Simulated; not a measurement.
# Al₂H₄S: single points with varied inputs, part 2 of 2

Gaussian basis; the settings change from run to run. The steps go on from the part before.

## 7. PBE0-DH/def2-SVPD

Options: high accuracy, the search for lower states set to full.

Contents of in.yaml:

```yaml
crystal:
  periodic: [false, false, false]
  atoms:
    - {symbol: Al, position_ang: [-1.436677, 0.374549, -0.794594]}
    - {symbol: S, position_ang: [-0.514276, 0.655043, 1.164193]}
    - {symbol: Al, position_ang: [1.409539, -0.337587, 0.881330]}
    - {symbol: H, position_ang: [-0.666336, -0.394292, -1.940672]}
    - {symbol: H, position_ang: [-2.885177, 0.978631, -0.976639]}
    - {symbol: H, position_ang: [2.385223, -0.335273, 2.123999]}
    - {symbol: H, position_ang: [1.769105, -1.009072, -0.503518]}
basis:
  gaussian: {orbitals: def2-SVPD}
hamiltonian: {xc: {name: PBE0-DH}}
accuracy: high
scf: {lower_state_search: full}
```

The run is started by

```sh
$ dft run in.yaml --threads 2 --pin off --events-out ev --progress --plain --max-ram 4352MiB
```

The log of the run:

```text
Functional definition: PBE0-DH
  name "PBE0-DH"
  cite "Brémond & Adamo, J. Chem. Phys. 135, 024106 (2011) doi:10.1063/1.3604569"
  cite "Perdew, Burke & Ernzerhof, Phys. Rev. Lett. 77, 3865 (1996) doi:10.1103/PhysRevLett.77.3865"
  parameter a = 1/2
  parameter c = 1/8
  exchange = (1 - a)*pbe_x + a*exact_x
  correlation = (1 - c)*pbe_c + c*(mp2_os + mp2_ss)
2042 factors; integrals over basis functions are off by at most 3.6e-9 eV
mean field evaluation 1: about -24074.2702 eV, gradient 1.6e1 eV
mean field evaluation 2: about -24074.3721 eV, gradient 1.7e1 eV
mean field evaluation 4: about -24075.2415 eV, gradient 1.4e0 eV
mean field evaluation 8: about -24075.2526 eV, gradient 1.2e-2 eV
mean field evaluation 16: about -24075.2527 eV, gradient 3.3e-6 eV
mean field -24075.25265062 eV, -884.7492161178 hartree, gradient 5.5e-8 eV, S^2 0.000000; 0 other end points of the search recorded, 0 dependent functions left out
15 core orbitals not correlated: weight in the atoms' cores, before any rotation towards them, 1.000 or more for the frozen orbitals, at most 0.000 for the correlated occupied ones
reference -24075.25265318 eV, -884.7492162120 hartree; 8, 8 occupied and 84, 84 virtual orbitals, 2042 factors
second order -9.55443640 eV of doubles, -0.00000000 eV of singles
Total energy: -24076.44695773 eV, -884.7931060947 hartree
```

It took 8 s on 2 threads of Arm Neoverse V2, shared host; peak memory 0.39 GiB.

## 8. CAM-B3LYP/6-31++G**

Set apart from the defaults: D4 dispersion.

in.yaml, as its differences from that of step 7:

```diff
@@ -11,5 +11,4 @@
 basis:
-  gaussian: {orbitals: def2-SVPD}
-hamiltonian: {xc: {name: PBE0-DH}}
-accuracy: high
-scf: {lower_state_search: full}
+  gaussian: {orbitals: "6-31++G**"}
+hamiltonian: {xc: {name: CAM-B3LYP}, dispersion: d4}
+output: {forces: true}
```

The command is unchanged.

The log of the run:

```text
Functional definition: CAM-B3LYP
  name "CAM-B3LYP"
  cite "Yanai, Tew & Handy, Chem. Phys. Lett. 393, 51 (2004) doi:10.1016/j.cplett.2004.06.011"
  cite "Iikura, Tsuneda, Yanai & Hirao, J. Chem. Phys. 115, 3540 (2001) doi:10.1063/1.1383587"
  cite "Becke, Phys. Rev. A 38, 3098 (1988) doi:10.1103/PhysRevA.38.3098"
  cite "Lee, Yang & Parr, Phys. Rev. B 37, 785 (1988) doi:10.1103/PhysRevB.37.785"
  cite "Vosko, Wilk & Nusair, Can. J. Phys. 58, 1200 (1980) doi:10.1139/p80-159"
  parameter alpha = 0.19
  parameter beta = 0.46
  parameter omega = 0.33/bohr
  parameter ac = 0.81
  # Exact exchange under (alpha + beta erf(omega r))/r, Becke's under what is left of 1/r.
  exchange = (1 - alpha - beta)*b88_x + beta*b88_x_sr(omega) + alpha*exact_x + beta*exact_x_lr(omega)
  correlation = (1 - ac)*vwn5_c + ac*lyp_c
782 factors; integrals over basis functions are off by at most 1.0e-3 eV
301 factors; integrals over basis functions are off by at most 3.0e-5 eV
mean field evaluation 1: about -24093.7292 eV, gradient 1.9e1 eV
mean field evaluation 2: about -24094.2351 eV, gradient 1.6e1 eV
mean field evaluation 4: about -24094.9624 eV, gradient 2.7e-1 eV
mean field evaluation 8: about -24095.0249 eV, gradient 2.4e-2 eV
mean field -24095.02495271 eV, -885.4758348175 hartree, gradient 8.2e-5 eV, S^2 0.000000; 0 other end points of the search recorded, 0 dependent functions left out
the calculation of the forces begins
reference -24095.02510554 eV, -885.4758404339 hartree; 23, 23 occupied and 70, 70 virtual orbitals, 782 factors
Total energy: -24095.16014241 eV, -885.4808029474 hartree
Atom 0 at    -1.436677     0.374549    -0.794594 Å, force    -0.145653     0.038530    -0.082092 eV/Å
Atom 1 at    -0.514276     0.655043     1.164193 Å, force     0.032878    -0.041809    -0.073422 eV/Å
Atom 2 at     1.409539    -0.337587     0.881330 Å, force     0.143035    -0.033820     0.088284 eV/Å
Atom 3 at    -0.666336    -0.394292    -1.940672 Å, force    -0.024898     0.035059     0.066369 eV/Å
Atom 4 at    -2.885177     0.978631    -0.976639 Å, force     0.065841    -0.030667     0.000453 eV/Å
Atom 5 at     2.385223    -0.335273     2.123999 Å, force    -0.038911    -0.004673    -0.061069 eV/Å
Atom 6 at     1.769105    -1.009072    -0.503518 Å, force    -0.032292     0.037380     0.061476 eV/Å
Dipole moment:     0.096421    -0.123054    -0.216012 e Å
```

Wall time 2.2 s (2 threads of Arm Neoverse V2, shared host).

Largest force 0.172 eV/Å, dipole 1.28 D.

## 9. wPBEh/6-31++G**

Options: charge +1, multiplicity 2, restricted open-shell orbitals, density fitting with def2-universal-jkfit.

in.yaml, as its differences from that of step 8:

```diff
@@ -11,4 +11,6 @@
 basis:
-  gaussian: {orbitals: "6-31++G**"}
-hamiltonian: {xc: {name: CAM-B3LYP}, dispersion: d4}
+  gaussian: {orbitals: "6-31++G**", fitting: {mean_field: def2-universal-jkfit}}
+total_charge: 1
+magnetization: {spin_polarized: false, initial_magnetization: 1}
+hamiltonian: {xc: {name: wPBEh}}
 output: {forces: true}
```

Launched as before.

The log of the run:

```text
Functional definition: wPBEh
  name "wPBEh"
  cite "Heyd, Scuseria & Ernzerhof, J. Chem. Phys. 118, 8207 (2003) doi:10.1063/1.1564060"
  cite "Krukau, Vydrov, Izmaylov & Scuseria, J. Chem. Phys. 125, 224106 (2006) doi:10.1063/1.2404663"
  cite "Heyd & Scuseria, J. Chem. Phys. 120, 7274 (2004) doi:10.1063/1.1668634"
  cite "Ernzerhof & Perdew, J. Chem. Phys. 109, 3313 (1998) doi:10.1063/1.476928"
  cite "Perdew, Burke & Ernzerhof, Phys. Rev. Lett. 77, 3865 (1996) doi:10.1103/PhysRevLett.77.3865"
  parent pbe
  parameter a = 0.25
  parameter omega = 0.11/bohr
  exchange = wpbe_x - a*pbe_x_sr(omega) + a*exact_x_sr(omega)
  correlation = pbe_c
456 factors; integrals over basis functions are off by at most 3.7e-1 eV
456 factors; integrals over basis functions are off by at most 1.9e-7 eV
mean field evaluation 1: about -24071.2313 eV, gradient 3.5e1 eV
mean field evaluation 2: about -24071.2293 eV, gradient 3.5e1 eV
mean field evaluation 4: about -24074.6774 eV, gradient 1.2e1 eV
mean field evaluation 8: about -24074.8151 eV, gradient 1.2e1 eV
mean field evaluation 16: about -24075.6255 eV, gradient 2.9e-3 eV
mean field evaluation 32: about -24075.0199 eV, gradient 9.1e0 eV
mean field evaluation 64: about -24075.5654 eV, gradient 2.2e0 eV
mean field evaluation 96: about -24059.4352 eV, gradient 1.6e1 eV
mean field -24075.62509472 eV, -884.7629031861 hartree, gradient 3.5e-6 eV, S^2 0.750000; 11 other end points of the search recorded, 0 dependent functions left out
the calculation of the forces begins
reference -24075.62519813 eV, -884.7629069864 hartree; 23, 22 occupied and 70, 71 virtual orbitals, 456 factors
Total energy: -24075.62519813 eV, -884.7629069864 hartree
Atom 0 at    -1.436677     0.374549    -0.794594 Å, force    -0.462510    -0.020909    -1.441540 eV/Å
Atom 1 at    -0.514276     0.655043     1.164193 Å, force    -0.584235     0.744872     1.318434 eV/Å
Atom 2 at     1.409539    -0.337587     0.881330 Å, force     1.187241    -0.902335    -0.194708 eV/Å
Atom 3 at    -0.666336    -0.394292    -1.940672 Å, force     0.219529     0.065332     0.033828 eV/Å
Atom 4 at    -2.885177     0.978631    -0.976639 Å, force    -0.203898    -0.055149     0.210332 eV/Å
Atom 5 at     2.385223    -0.335273     2.123999 Å, force     0.046799     0.256491     0.144322 eV/Å
Atom 6 at     1.769105    -1.009072    -0.503518 Å, force    -0.202926    -0.088301    -0.070667 eV/Å
Dipole moment:     0.088440    -0.110801    -0.193493 e Å
```

Wall time 19 s (2 threads of Arm Neoverse V2, shared host); peak memory 0.25 GiB.

Largest force 1.623 eV/Å.

## 10. wB97M-V/cc-pVDZ

Set apart from the defaults: multiplicity 3.

in.yaml, as its differences from that of step 9:

```diff
@@ -11,6 +11,5 @@
 basis:
-  gaussian: {orbitals: "6-31++G**", fitting: {mean_field: def2-universal-jkfit}}
-total_charge: 1
-magnetization: {spin_polarized: false, initial_magnetization: 1}
-hamiltonian: {xc: {name: wPBEh}}
+  gaussian: {orbitals: cc-pVDZ}
+magnetization: {spin_polarized: true, initial_magnetization: 2}
+hamiltonian: {xc: {name: wB97M-V}}
 output: {forces: true}
```

The command is unchanged.

The log of the run:

```text
Functional definition: wB97M-V
  name "wB97M-V"
  cite "Mardirossian & Head-Gordon, J. Chem. Phys. 144, 214110 (2016) doi:10.1063/1.4952647"
  cite "Becke, J. Chem. Phys. 107, 8554 (1997) doi:10.1063/1.475007"
  cite "Vydrov & Van Voorhis, J. Chem. Phys. 133, 244103 (2010) doi:10.1063/1.3521275"
  # Of w^i u^j: cxij and so on, Table III.
  parameter omega = 0.3/bohr
  parameter cx = 0.15
  parameter cx01 = 1.007
  parameter cx10 = 0.259
  parameter css00 = 0.443
  parameter css04 = -1.437
  parameter css10 = -4.535
  parameter css20 = -3.390
  parameter css43 = 4.278
  parameter cos00 = 1.000
  parameter cos10 = 1.358
  parameter cos20 = 2.924
  parameter cos21 = -8.812
  parameter cos60 = -1.390
  parameter cos61 = 9.142
  parameter b = 6.0
  parameter c = 0.01
  gx(w, u) = 1 - cx + cx01*u + cx10*w
  gss(w, u) = css00 + css04*u^4 + css10*w + css20*w^2 + css43*w^4*u^3
  gos(w, u) = cos00 + cos10*w + (cos20 + cos21*u)*w^2 + (cos60 + cos61*u)*w^6
  exchange = spin_sum(e_x_unif_sr(omega)*gx(b97_w, b97_u_x)) + cx*exact_x_sr(omega) + exact_x_lr(omega)
  correlation = spin_sum(e_c_pw_mod_same_spin*gss(b97_w, b97_u_same))
      + integral(e_c_pw_mod_opposite_spin*gos(b97_w_opposite, b97_u_opposite)) + vv10(b, c)
725 factors; integrals over basis functions are off by at most 8.6e-4 eV
261 factors; integrals over basis functions are off by at most 8.3e-6 eV
mean field evaluation 1: about -24086.3800 eV, gradient 1.2e1 eV
mean field evaluation 2: about -24087.0368 eV, gradient 8.9e0 eV
mean field evaluation 4: about -24087.5396 eV, gradient 4.3e-1 eV
mean field evaluation 8: about -24087.5964 eV, gradient 2.1e-1 eV
mean field evaluation 16: about -24088.4940 eV, gradient 1.1e-1 eV
mean field evaluation 32: about -24088.5066 eV, gradient 1.4e-1 eV
mean field evaluation 64: about -24088.4874 eV, gradient 1.3e0 eV
mean field -24088.60417501 eV, -885.2398755891 hartree, gradient 2.8e-6 eV, S^2 2.002921; 12 other end points of the search recorded, 0 dependent functions left out
the calculation of the forces begins
reference -24088.60422877 eV, -885.2398775651 hartree; 24, 22 occupied and 50, 52 virtual orbitals, 725 factors
Total energy: -24088.60422877 eV, -885.2398775651 hartree
Atom 0 at    -1.436677     0.374549    -0.794594 Å, force    -1.605313    -0.099267    -2.342202 eV/Å
Atom 1 at    -0.514276     0.655043     1.164193 Å, force    -0.707881     0.899223     1.584467 eV/Å
Atom 2 at     1.409539    -0.337587     0.881330 Å, force     2.592524    -1.154463     0.132701 eV/Å
Atom 3 at    -0.666336    -0.394292    -1.940672 Å, force     0.169318     0.019312     0.266770 eV/Å
Atom 4 at    -2.885177     0.978631    -0.976639 Å, force     0.072360     0.061894     0.270768 eV/Å
Atom 5 at     2.385223    -0.335273     2.123999 Å, force    -0.232824     0.142478     0.088712 eV/Å
Atom 6 at     1.769105    -1.009072    -0.503518 Å, force    -0.288183     0.130825    -0.001215 eV/Å
Dipole moment:    -0.121363     0.154656     0.271737 e Å
```

It took 55 s on 2 threads of Arm Neoverse V2, shared host; peak memory 0.37 GiB.

Largest force 2.841 eV/Å, dipole 1.61 D, ⟨S²⟩ 2.003.

## 11. The runs in one table

| level | charge | multiplicity | geometry | functions | energy (eV) | time |
| --- | --- | --- | --- | --- | --- | --- |
| wB97X-V/6-31++G** | 0 | 1 | relaxed | 93 | -24138.566 | 5.5 s |
| PBE0-DH/6-31++G** | 0 | 1 | scaled | 93 | -24082.144 | 2 s |
| r2SCAN50/cc-pVTZ | 0 | 3 | relaxed | 158 | -24089.076 | 33 s |
| r2SCAN50/aug-cc-pVDZ | 0 | 1 | relaxed | 117 | -24093.154 | 5.5 s |
| wB97X/aug-cc-pVDZ | 0 | 1 | relaxed | 117 | -24095.480 | 7 s |
| PBE0-DH/def2-SVPD | 0 | 1 | relaxed | 107 | -24076.447 | 8 s |
| CAM-B3LYP/6-31++G** | 0 | 1 | relaxed | 93 | -24095.160 | 2.2 s |
| wPBEh/6-31++G** | 1 | 2 | relaxed | 93 | -24075.625 | 19 s |
| wB97M-V/cc-pVDZ | 0 | 3 | relaxed | 74 | -24088.604 | 55 s |

## 12. Outcome

What follows sums up all 2 parts.

```
                                         quantity                   value
                                             runs                       9
                                         quickest  PBE0-DH/6-31++G**, 2 s
                                          slowest   wB97M-V/cc-pVDZ, 55 s
spread of total energies, same state and geometry                 62.1 eV
                  dipole, same state and geometry          1.00 to 1.28 D
```

What this shows: wB97M-V/cc-pVDZ took 27 times as long as PBE0-DH/6-31++G**. The jobs differ in tasks and options as well as level. Total energies at one charge and spin differ by 62 eV between levels, so only differences within one level mean anything. Some of these runs are scalar-relativistic and others not, which shifts the totals of all-electron atoms past neon by eV; core potentials, where a basis has them, take the core out of the total altogether. At the PBE0-D4/def2-TZVP geometry and in the same state, runs without warnings or point charges leave forces up to 0.29 eV/Å (wB97X/aug-cc-pVDZ).
